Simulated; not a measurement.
MoS₂ in space group P6_3/mmc (No. 194; Mo on 2c, S on 4f), the unnamed program at the r²SCAN+D4 level (PAW), all energies at zero smearing, with the estimated change up to a 700 eV cutoff added, with one set of potentials and settings (totals compare only within such a set). Cell of 6 atoms (2 Mo, 4 S): -13565.233 eV.

```tsv
element	reference phase	E (eV/atom)
Mo	Im-3m, 1 atoms in the cell	-4967.7974
S	P2/c, 32 atoms in the cell	-905.9104
```

Formation energy per atom, worked out: (-13565.233 − 2×(-4967.7974) − 4×(-905.9104))/6 = -0.999 eV/atom (-96 kJ per mol of atoms), at 0 K, without zero-point energy or fitted corrections.

Measured, for comparison: ΔH_f (eV/atom) -0.95 [room temperature; 298 K; sources disagree; as given in Amanda Wang, Ryan Kingsbury, Matthew McDermott et al., Scientific Reports (2021), doi:10.1038/s41598-021-94550-5] against -1.00. The calculation is for a static lattice.

The cell was relaxed with r²SCAN+D4 under the symmetry of its start. No spin polarisation was allowed. The references are the lowest solids computed at this level, not always the standard phases.

Potentials: the later of the program's two PAW sets.
